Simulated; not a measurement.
# CH₃N+ (doublet): one geometry, many settings

What do other methods and options give for CH₃N+ (doublet) at this geometry, and how long do they take?

Program: an electronic-structure code, Gaussian basis. Level of theory: the settings change from run to run. These are calculated values, not measurements.

22 further runs of the same task are left out: 10 that didn't finish, 12 set aside as unsound or not needed. Runs told in other sessions of the task aren't counted.

## (1) The system

The geometry is a PBE0/def2-TZVP stationary point (not a proven minimum) of the parent state, kept for this charge and spin.

5 atoms, charge 1, spin multiplicity 2.

Atoms are counted from 1 here; the program's logs count them from 0.

Bond lengths: N1–C2 1.403 Å, C2–H3 1.101 Å, C2–H4 1.101 Å, C2–H5 1.101 Å. Angles: N1–C2–H3 110.9°, N1–C2–H4 110.9°, N1–C2–H5 110.9°, H3–C2–H4 108.0°, H3–C2–H5 108.0°, H4–C2–H5 108.0°.

## (2) CASCI(3,8)/6-31G

in.yaml

```yaml
crystal:
  periodic: [false, false, false]
  atoms:
    - {symbol: N, position_ang: [-0.767330, 0.007230, 0.007201]}
    - {symbol: C, position_ang: [0.635942, -0.005992, -0.005968]}
    - {symbol: H, position_ang: [1.018747, -1.037854, -0.004565]}
    - {symbol: H, position_ang: [1.041604, 0.508718, 0.878222]}
    - {symbol: H, position_ang: [1.024810, 0.500066, -0.902610]}
basis:
  gaussian: {orbitals: 6-31G}
total_charge: 1
magnetization: {spin_polarized: false, initial_magnetization: 1}
correlation: {active_space: {window: {electrons: 3, orbitals: 8}, fixed_orbitals: true}}
scf: {lower_state_search: light}
output: {forces: true}
```

Started as:

```console
> dft run in.yaml --threads 1 --pin off --events-out ev --progress --plain --max-ram 2393MiB
```

Standard output:

```text
Functional definition: HF
  name "HF"
  cite "Fock, Z. Phys. 61, 126 (1930) doi:10.1007/BF01340294"
  parent pbe
  exchange = exact_x
  correlation = 0
355 factors; integrals over basis functions are off by at most 2.1e-4 eV
mean field evaluation 1: about -2544.2223 eV, gradient 1.9e1 eV
mean field evaluation 2: about -2544.2241 eV, gradient 1.9e1 eV
mean field evaluation 4: about -2545.9053 eV, gradient 2.2e0 eV
mean field evaluation 8: about -2545.9565 eV, gradient 1.1e-1 eV
mean field evaluation 16: about -2545.9560 eV, gradient 3.1e-1 eV
mean field evaluation 32: about -2545.9565 eV, gradient 1.1e-2 eV
mean field evaluation 64: about -2545.9566 eV, gradient 4.5e-4 eV
mean field -2545.95657076 eV, -93.5621782640 hartree, gradient 9.4e-7 eV, S^2 0.750000; 7 other end points of the search recorded, 0 dependent functions left out
reference -2545.95657076 eV, -93.5621782640 hartree; 8, 7 occupied and 16, 17 virtual orbitals, 355 factors
state -2546.18219697 eV, -93.5704698745 hartree
the calculation of the forces begins
mean field evaluation 96: about -2545.9566 eV, gradient 4.6e-2 eV
Total energy: -2546.18219697 eV, -93.5704698745 hartree
Atom 0 at    -0.767330     0.007230     0.007201 Å, force     1.993761    -0.564264    -0.016061 eV/Å
Atom 1 at     0.635942    -0.005992    -0.005968 Å, force    -1.878366     3.082874     0.002736 eV/Å
Atom 2 at     1.018747    -1.037854    -0.004565 Å, force     0.102227    -1.282593     0.005267 eV/Å
Atom 3 at     1.041604     0.508718     0.878222 Å, force    -0.109629    -0.618430    -0.082752 eV/Å
Atom 4 at     1.024810     0.500066    -0.902610 Å, force    -0.107992    -0.617587     0.090809 eV/Å
Dipole moment:     0.335294    -0.097182    -0.002690 e Å
```

Run time: 0.54 s. Hardware: 1 thread of Intel Xeon at 2.60GHz, shared host.

From the report: 114 determinants; active occupations 1.98, 1.00, 0.01, 0.00, 0.00, 0.00, 0.00, 0.00.

## (3) MP2 on ROHF/cc-pVDZ

in.yaml, as its differences from that of step 2:

```diff
@@ -9,7 +9,6 @@
 basis:
-  gaussian: {orbitals: 6-31G}
+  gaussian: {orbitals: cc-pVDZ}
 total_charge: 1
 magnetization: {spin_polarized: false, initial_magnetization: 1}
-correlation: {active_space: {window: {electrons: 3, orbitals: 8}, fixed_orbitals: true}}
-scf: {lower_state_search: light}
-output: {forces: true}
+correlation: {method: mp2, electrons: outside_noble_gas}
+scf: {lower_state_search: off}
```

Same command.

Standard output (excerpt; [...] marks lines left out):

```text
Functional definition: HF
  name "HF"
  cite "Fock, Z. Phys. 61, 126 (1930) doi:10.1007/BF01340294"
  parent pbe
[...]
396 factors; integrals over basis functions are off by at most 9.2e-4 eV
[...]
mean field -2547.18514829 eV, -93.6073276555 hartree, gradient 2.6e-6 eV, S^2 0.750000; 0 other end points of the search recorded, 0 dependent functions left out
2 core orbitals not correlated: weight in the atoms' cores, before any rotation towards them, 1.000 or more for the frozen orbitals, at most 0.000 for the correlated occupied ones
reference -2547.18514829 eV, -93.6073276555 hartree; 6, 5 occupied and 35, 36 virtual orbitals, 396 factors
second order -6.55448443 eV of doubles, -0.09270430 eV of singles
Total energy: -2553.83233701 eV, -93.8516073354 hartree
Checks for a lower state left out: stability, starts, cluster_reference, orbital_swaps, neighbouring_geometries, increment
```

It took 0.18 s on 1 thread of Intel Xeon at 2.60GHz, shared host.

## (4) MRCISD+Q(relaxed)(5,7)/STO-3G

in.yaml, as its differences from that of step 3:

```diff
@@ -9,6 +9,7 @@
 basis:
-  gaussian: {orbitals: cc-pVDZ}
+  gaussian: {orbitals: STO-3G}
 total_charge: 1
 magnetization: {spin_polarized: false, initial_magnetization: 1}
-correlation: {method: mp2, electrons: outside_noble_gas}
+hamiltonian: {pseudopotentials: {relativity: none}}
+correlation: {method: fic_mrcisd_q_relaxed, electrons: outside_noble_gas, active_space: {window: {electrons: 5, orbitals: 7}}}
 scf: {lower_state_search: off}
```

The command is unchanged.

Standard output (excerpt; [...] marks lines left out):

```text
Functional definition: HF
  name "HF"
  cite "Fock, Z. Phys. 61, 126 (1930) doi:10.1007/BF01340294"
  parent pbe
[...]
176 factors; integrals over basis functions are off by at most 2.1e-5 eV
[...]
mean field -2516.79486953 eV, -92.4905055104 hartree, gradient 8.3e-7 eV, S^2 0.750000; 0 other end points of the search recorded, 0 dependent functions left out
reference -2516.79486953 eV, -92.4905055104 hartree; 8, 7 occupied and 5, 6 virtual orbitals, 176 factors
state -2518.08255251 eV, -92.5378269871 hartree
contracted CI cycle   1: correlation -0.00000000 eV, -0.0000000000 hartree, residual 9.32e0 eV
contracted CI cycle   2: correlation -1.70354429 eV, -0.0626040980 hartree, residual 2.62e0 eV
contracted CI cycle   3: correlation -1.85233845 eV, -0.0680721826 hartree, residual 1.04e0 eV
contracted CI cycle   4: correlation -1.87394172 eV, -0.0688660882 hartree, residual 5.61e-1 eV
contracted CI cycle   5: correlation -1.88091179 eV, -0.0691222333 hartree, residual 2.69e-1 eV
contracted CI cycle   6: correlation -1.88228637 eV, -0.0691727483 hartree, residual 1.39e-1 eV
contracted CI cycle   7: correlation -1.88269278 eV, -0.0691876836 hartree, residual 6.84e-2 eV
contracted CI cycle   8: correlation -1.88279477 eV, -0.0691914315 hartree, residual 3.18e-2 eV
contracted CI cycle   9: correlation -1.88281455 eV, -0.0691921587 hartree, residual 1.31e-2 eV
contracted CI cycle  10: correlation -1.88281798 eV, -0.0691922845 hartree, residual 5.22e-3 eV
contracted CI cycle  11: correlation -1.88281855 eV, -0.0691923054 hartree, residual 2.15e-3 eV
contracted CI cycle  12: correlation -1.88281865 eV, -0.0691923091 hartree, residual 9.39e-4 eV
state -2518.08255251 eV, -92.5378269871 hartree; corrected -2520.06021469 eV, -92.6105047319 hartree
Total energy: -2520.06021469 eV, -92.6105047319 hartree
Checks for a lower state left out: stability, starts, cluster_reference, orbital_swaps, neighbouring_geometries, increment
```

It took 2 s on 1 thread of Intel Xeon at 2.60GHz, shared host.

From the report: 735 determinants; active occupations 1.97, 1.96, 1.00, 0.03, 0.03, 0.01, 0.00.

## (5) CCSD/cc-pVDZ

in.yaml

```yaml
crystal:
  periodic: [false, false, false]
  atoms:
    - {symbol: N, position_ang: [-0.767330, 0.007230, 0.007201]}
    - {symbol: C, position_ang: [0.635942, -0.005992, -0.005968]}
    - {symbol: H, position_ang: [1.018747, -1.037854, -0.004565]}
    - {symbol: H, position_ang: [1.041604, 0.508718, 0.878222]}
    - {symbol: H, position_ang: [1.024810, 0.500066, -0.902610]}
basis:
  gaussian: {orbitals: cc-pVDZ}
total_charge: 1
magnetization: {spin_polarized: false, initial_magnetization: 1}
hamiltonian: {xc: {name: PBE0}}
correlation: {method: ccsd, electrons: outside_noble_gas, diis_vectors: 12}
scf: {omitted_lower_state_checks: [cluster_reference]}
```

Launched as before.

Standard output (excerpt; [...] marks lines left out):

```text
Functional definition: PBE0
  name "PBE0"
  cite "Adamo & Barone, J. Chem. Phys. 110, 6158 (1999) doi:10.1063/1.478522"
  cite "Perdew, Burke & Ernzerhof, Phys. Rev. Lett. 77, 3865 (1996) doi:10.1103/PhysRevLett.77.3865"
  parent pbe
[...]
396 factors; integrals over basis functions are off by at most 9.2e-4 eV
[...]
mean field -2558.92347914 eV, -94.0387033577 hartree, gradient 9.8e-10 eV, S^2 0.750000; 6 other end points of the search recorded, 0 dependent functions left out
2 core orbitals not correlated: weight in the atoms' cores, before any rotation towards them, 1.000 or more for the frozen orbitals, at most 0.000 for the correlated occupied ones
reference -2546.67206092 eV, -93.5884720424 hartree; 6, 5 occupied and 35, 36 virtual orbitals, 396 factors
second order -7.32997694 eV of doubles, -0.41985370 eV of singles
cycle   1  -7.72689602 eV  change    8.5e-3 eV  update   1.2e-1
[...]
cycle  15  -8.18159668 eV  change   -2.6e-7 eV  update   1.0e-5
Total energy: -2554.85365760 eV, -93.8891401747 hartree
Checks for a lower state left out: cluster_reference
```

It took 7 s on 1 thread of Intel Xeon at 2.60GHz, shared host.

From the report: correlation -8.1816 eV; T1 0.017; largest double amplitude 0.07. The orbitals are Kohn-Sham ones, so correlation energy and T1 don't compare with those on Hartree-Fock orbitals.

## (6) CASSCF(11,7)/STO-3G

in.yaml, as its differences from that of step 5:

```diff
@@ -9,7 +9,6 @@
 basis:
-  gaussian: {orbitals: cc-pVDZ}
+  gaussian: {orbitals: STO-3G}
 total_charge: 1
 magnetization: {spin_polarized: false, initial_magnetization: 1}
-hamiltonian: {xc: {name: PBE0}}
-correlation: {method: ccsd, electrons: outside_noble_gas, diis_vectors: 12}
-scf: {omitted_lower_state_checks: [cluster_reference]}
+correlation: {active_space: {window: {electrons: 11, orbitals: 7}}}
+output: {forces: true}
```

The command is unchanged.

Standard output (excerpt; [...] marks lines left out):

```text
Functional definition: HF
  name "HF"
  cite "Fock, Z. Phys. 61, 126 (1930) doi:10.1007/BF01340294"
  parent pbe
[...]
176 factors; integrals over basis functions are off by at most 2.1e-5 eV
[...]
mean field -2516.79488828 eV, -92.4905061993 hartree, gradient 1.4e-6 eV, S^2 0.750000; 7 other end points of the search recorded, 0 dependent functions left out
reference -2516.79488828 eV, -92.4905061993 hartree; 8, 7 occupied and 5, 6 virtual orbitals, 176 factors
state -2517.44406799 eV, -92.5143631138 hartree
[...]
Total energy: -2517.44406799 eV, -92.5143631138 hartree
Atom 0 at    -0.767330     0.007230     0.007201 Å, force    -1.474333    -0.336596     0.015539 eV/Å
Atom 1 at     0.635942    -0.005992    -0.005968 Å, force     1.980346     1.618218    -0.026537 eV/Å
Atom 2 at     1.018747    -1.037854    -0.004565 Å, force    -0.165449    -0.983237     0.006337 eV/Å
Atom 3 at     1.041604     0.508718     0.878222 Å, force    -0.164746    -0.146341     0.589383 eV/Å
Atom 4 at     1.024810     0.500066    -0.902610 Å, force    -0.175818    -0.152045    -0.584722 eV/Å
Dipole moment:     0.189645    -0.047347    -0.001558 e Å
```

It took 0.54 s on 1 thread of Intel Xeon at 2.60GHz, shared host.

From the report: 147 determinants; active occupations 2.00, 2.00, 2.00, 1.99, 1.96, 1.00, 0.05.

## (7) MP2 on ROHF/6-31G

in.yaml, as its differences from that of step 6:

```diff
@@ -9,6 +9,6 @@
 basis:
-  gaussian: {orbitals: STO-3G}
+  gaussian: {orbitals: 6-31G, point_charges: [{charge: 0.50, position_ang: [5.996, 0.063, -0.335]}]}
 total_charge: 1
 magnetization: {spin_polarized: false, initial_magnetization: 1}
-correlation: {active_space: {window: {electrons: 11, orbitals: 7}}}
-output: {forces: true}
+correlation: {method: mp2, electrons: valence}
+scf: {lower_state_search: off}
```

Launched as before.

Standard output (excerpt; [...] marks lines left out):

```text
Functional definition: HF
  name "HF"
  cite "Fock, Z. Phys. 61, 126 (1930) doi:10.1007/BF01340294"
  parent pbe
[...]
355 factors; integrals over basis functions are off by at most 2.1e-4 eV
[...]
mean field -2544.68873953 eV, -93.5155863258 hartree, gradient 2.0e-6 eV, S^2 0.750000; 0 other end points of the search recorded, 0 dependent functions left out
2 core orbitals not correlated: weight in the atoms' cores, before any rotation towards them, 1.000 or more for the frozen orbitals, at most 0.000 for the correlated occupied ones
reference -2544.68873953 eV, -93.5155863258 hartree; 6, 5 occupied and 16, 17 virtual orbitals, 355 factors
second order -4.05285662 eV of doubles, -0.03797624 eV of singles
Total energy: -2548.77957239 eV, -93.6659216605 hartree
Checks for a lower state left out: stability, starts, cluster_reference, orbital_swaps, neighbouring_geometries, increment
```

Wall time 0.18 s (1 thread of Intel Xeon at 2.60GHz, shared host).

## (8) MP2 on ROHF/cc-pVDZ

in.yaml, as its differences from that of step 7:

```diff
@@ -9,6 +9,8 @@
 basis:
-  gaussian: {orbitals: 6-31G, point_charges: [{charge: 0.50, position_ang: [5.996, 0.063, -0.335]}]}
+  gaussian: {orbitals: cc-pVDZ}
 total_charge: 1
 magnetization: {spin_polarized: false, initial_magnetization: 1}
-correlation: {method: mp2, electrons: valence}
+hamiltonian: {pseudopotentials: {relativity: scalar}}
+correlation: {method: mp2, electrons: outside_noble_gas}
 scf: {lower_state_search: off}
+output: {forces: true}
```

Same command.

Standard output (excerpt; [...] marks lines left out):

```text
Functional definition: HF
  name "HF"
  cite "Fock, Z. Phys. 61, 126 (1930) doi:10.1007/BF01340294"
  parent pbe
[...]
396 factors; integrals over basis functions are off by at most 9.2e-4 eV
[...]
mean field -2548.32078903 eV, -93.6490616828 hartree, gradient 1.8e-10 eV, S^2 0.750000; 1 other end points of the search recorded, 0 dependent functions left out
2 core orbitals not correlated: weight in the atoms' cores, before any rotation towards them, 1.000 or more for the frozen orbitals, at most 0.000 for the correlated occupied ones
reference -2548.32078903 eV, -93.6490616828 hartree; 6, 5 occupied and 35, 36 virtual orbitals, 396 factors
second order -6.55451072 eV of doubles, -0.09265796 eV of singles
[...]
WARN: the results are in doubt because the forces break the atoms' symmetry
Total energy: -2554.96795770 eV, -93.8933406261 hartree
Relativity: scalar
Atom 0 at    -0.767330     0.007230     0.007201 Å, force     3.561266     0.165217     0.321605 eV/Å
Atom 1 at     0.635942    -0.005992    -0.005968 Å, force    -3.450407    -0.952972    -1.718066 eV/Å
Atom 2 at     1.018747    -1.037854    -0.004565 Å, force    -0.063990    -0.706855     0.600727 eV/Å
Atom 3 at     1.041604     0.508718     0.878222 Å, force     0.010068     0.637699     1.111356 eV/Å
Atom 4 at     1.024810     0.500066    -0.902610 Å, force    -0.056936     0.856912    -0.315621 eV/Å
Dipole moment:     0.356520     0.022421     0.042359 e Å
In doubt: the forces break the atoms' symmetry
Checks for a lower state left out: starts, cluster_reference, orbital_swaps, neighbouring_geometries, increment
```

Wall time 0.75 s (1 thread of Intel Xeon at 2.60GHz, shared host).

Mind the lines of doubt at the end of the log.

## (9) CCSD(T) on UHF/cc-pVDZ

in.yaml, as its differences from that of step 8:

```diff
@@ -11,5 +11,4 @@
 total_charge: 1
-magnetization: {spin_polarized: false, initial_magnetization: 1}
-hamiltonian: {pseudopotentials: {relativity: scalar}}
-correlation: {method: mp2, electrons: outside_noble_gas}
+magnetization: {spin_polarized: true, initial_magnetization: 1}
+correlation: {method: ccsd_t, electrons: outside_noble_gas}
 scf: {lower_state_search: off}
```

Launched as before.

Standard output (excerpt; [...] marks lines left out):

```text
Functional definition: HF
  name "HF"
  cite "Fock, Z. Phys. 61, 126 (1930) doi:10.1007/BF01340294"
  parent pbe
[...]
396 factors; integrals over basis functions are off by at most 9.2e-4 eV
[...]
mean field -2547.37629470 eV, -93.6143521564 hartree, gradient 2.7e-6 eV, S^2 1.002061; 1 other end points of the search recorded, 0 dependent functions left out
2 core orbitals not correlated: weight in the atoms' cores, before any rotation towards them, 1.000 or more for the frozen orbitals, at most 0.000 for the correlated occupied ones
reference -2547.37629470 eV, -93.6143521564 hartree; 6, 5 occupied and 35, 36 virtual orbitals, 396 factors
second order -6.29546904 eV of doubles, -0.00000000 eV of singles
cycle   1  -6.94769742 eV  change   -6.5e-1 eV  update   9.3e-2
[...]
cycle  30  -7.54927137 eV  change   -3.9e-9 eV  update   2.8e-8
perturbative correction -0.27475292 eV, -0.0100969834 hartree
[...]
the multipliers restart with 30 DIIS vectors
WARN: the results are in doubt because the forces break the atoms' symmetry
Total energy: -2555.20031899 eV, -93.9018797458 hartree
Atom 0 at    -0.767330     0.007230     0.007201 Å, force     2.675040     0.172785     0.313973 eV/Å
Atom 1 at     0.635942    -0.005992    -0.005968 Å, force    -2.868706    -0.946684    -1.640639 eV/Å
Atom 2 at     1.018747    -1.037854    -0.004565 Å, force     0.038672    -0.819065     0.587708 eV/Å
Atom 3 at     1.041604     0.508718     0.878222 Å, force     0.109484     0.678857     1.163322 eV/Å
Atom 4 at     1.024810     0.500066    -0.902610 Å, force     0.045509     0.914107    -0.424364 eV/Å
Dipole moment:     0.362712     0.023585     0.042840 e Å
In doubt: the forces break the atoms' symmetry
Checks for a lower state left out: starts, cluster_reference, orbital_swaps, neighbouring_geometries, increment
```

It took 18 s on 1 thread of Intel Xeon at 2.60GHz, shared host.

From the report: ⟨S²⟩ of the determinant 1.002 (pure doublet: 0.75); correlation -7.8240 eV; T1 0.071; largest double amplitude 0.07. The program marks this result as in doubt; its last lines say why.

## (10) All runs side by side

Where basis and cores are those of an earlier UCCSDT(Q)/cc-pVDZ run (-2555.2664 eV), and the records show the same count of frozen orbitals and kind of state, the miss against it is given; a blank cell means that this couldn't be shown. † marks a result that the program doubts.

```csv
level,correlated,functions,energy (eV),from UCCSDT(Q) (meV),time
"CASCI(3,8)/6-31G",,24,-2546.1822,,0.54 s
MP2 on ROHF/cc-pVDZ,outside noble gas,43,-2553.8323,1434.0,0.18 s
"MRCISD+Q(relaxed)(5,7)/STO-3G",outside noble gas,13,-2520.0602,,2 s
CCSD/cc-pVDZ (on PBE0 orbitals),outside noble gas,43,-2554.8537,412.7,7 s
"CASSCF(11,7)/STO-3G",,13,-2517.4441,,0.54 s
MP2 on ROHF/6-31G (beside a point charge),valence,24,-2548.7796,,0.18 s
MP2 on ROHF/cc-pVDZ (relativity set) †,outside noble gas,43,-2554.9680,,0.75 s
CCSD(T) on UHF/cc-pVDZ †,outside noble gas,43,-2555.2003,66.1,18 s
```

## (11) What came out

```
quantity                           value
    runs                               8
quickest     MP2 on ROHF/cc-pVDZ, 0.18 s
 slowest  CCSD(T) on UHF/cc-pVDZ †, 18 s
```

**Reading.** Total energies in different bases, with other cores or another treatment of relativity can't be set against each other. CCSD(T) on UHF/cc-pVDZ † took 97 times as long as MP2 on ROHF/cc-pVDZ; the jobs differ in more than the method. Among the correlated runs with a miss given, it spans +66 to +1434 meV. Cores frozen from Kohn-Sham orbitals shift the total energy.
